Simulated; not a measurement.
bcc Na was calculated with PBE0-D3(BJ) (plane waves, PAW).

Run with plane-wave cutoff 460 eV, 10×10×10 k mesh, Fermi–Dirac smearing 0.05 eV, scalar-relativistic PAW data made under PBE.

A third-order Birch–Murnaghan fit to the energies gives V0 = 34.339 Å³/atom, B0 = 8.71 GPa, B′ = 3.6.

```
V (Å³/atom)  P (GPa)
-----------  -------
32.619         0.492
33.477           [?]
34.075           [?]
35.194        -0.204
36.052           [?]
36.558           [?]
```

Question: Estimate the withheld pressures from this fit; the answers are the runs' own values.

Answer: 
- 33.477, P (GPa): 0.232
- 34.075, P (GPa): 0.069
- 36.052, P (GPa): -0.387
- 36.558, P (GPa): -0.486

The formula P = (3/2) B0 (x^(7/3) − x^(5/3)) [1 + (3/4)(B′ − 4)(x^(2/3) − 1)] with x = V0/V meets the computed pressures within 0.01 GPa when these rounded values are put in.

Measured, for comparison: bulk modulus 7.9 GPa (0 K value with the zero-point phonon effect removed, our sources range from 7.63 to 7.91; as tabulated in Mejia-Rodriguez and Trickey (2018), arXiv:1807.09216); equilibrium volume per atom 37.42 Å³/atom (static lattice: zero-point anharmonic expansion removed; as tabulated in Mejia-Rodriguez and Trickey (2018), arXiv:1807.09216). Computed (rounded) less measured: bulk modulus +10 % (+10 % to +14 % over the range), equilibrium volume per atom -8.2 %.

Computed values are for the static lattice.
